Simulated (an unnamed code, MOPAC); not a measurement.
Ladder of methods for the band gap of zinc-blende CuCl

Reference value: 3.39 eV (measured, 2 K, zero-point motion not removed; as tabulated in arXiv:1206.3780).

Task: What do PM7 semi-empirical Hartree-Fock (MOPAC), LDA, BLYP, PBE, PBE-D3(BJ), PBE-D4, B3LYP (VWN-RPA form), dielectric-dependent PBE hybrid, Hartree–Fock give, and how far is each from the reference?

Result: 
```
level (code)                                  value (eV)  cell (Å³/atom)  difference (eV)
----------------------------------------  --------------  --------------  ---------------
PM7 semi-empirical Hartree-Fock (MOPAC)             5.23           23.25            +1.84
LDA (unnamed code)                               0.39 (direct)           19.84            -3.00
BLYP (unnamed code)                              0.63 (direct)           19.84            -2.76
PBE (unnamed code)                               0.54 (direct)           19.84            -2.85
PBE-D3(BJ) (unnamed code)                                 0.62           18.99            -2.77
PBE-D4 (unnamed code)                                     0.62           19.03            -2.77
B3LYP (VWN-RPA form) (unnamed code)              2.66 (direct)           19.84            -0.73
dielectric-dependent PBE hybrid (unnamed code)   2.46 (direct)           19.84            -0.93
Hartree–Fock (unnamed code)                     11.06 (direct)           19.84            +7.67
```

Leaving aside PM7 semi-empirical Hartree-Fock (MOPAC) (doubt noted below): Closest of the ranked levels: B3LYP (VWN-RPA form) (-0.73 eV). Farthest off among them: Hartree–Fock (+7.67 eV).

Semilocal Kohn–Sham gaps run low as a rule, and all computed gaps are for a static lattice, while measured ones hold electron–phonon shifts unless said otherwise.  The dielectric-dependent PBE hybrid took an exact-exchange fraction of 0.190 (1/ε∞ as computed). PM7 semi-empirical Hartree-Fock (MOPAC), PBE-D3(BJ), PBE-D4: the gap is read on the k mesh or supercell of the run alone and can be too large. PM7 semi-empirical Hartree-Fock (MOPAC): the method was fitted mainly to molecules. PM7 semi-empirical Hartree-Fock (MOPAC): gaps of these semi-empirical methods are Hartree–Fock-like level differences, and their formation enthalpies are fitted 298 K values. Values are at the measured cell; PM7 semi-empirical Hartree-Fock (MOPAC) at the level's own relaxed cell; PBE-D3(BJ) at the level's own relaxed cell; PBE-D4 at the level's own equilibrium cell. Cutoffs and k meshes differ between the levels. The unnamed code's density-functional and Hartree–Fock values are scalar-relativistic unless marked +SOC, with PAW data made under PBE.

Differences are worked out from the printed values.

The unnamed code is a quantum-chemistry and plane-wave program.
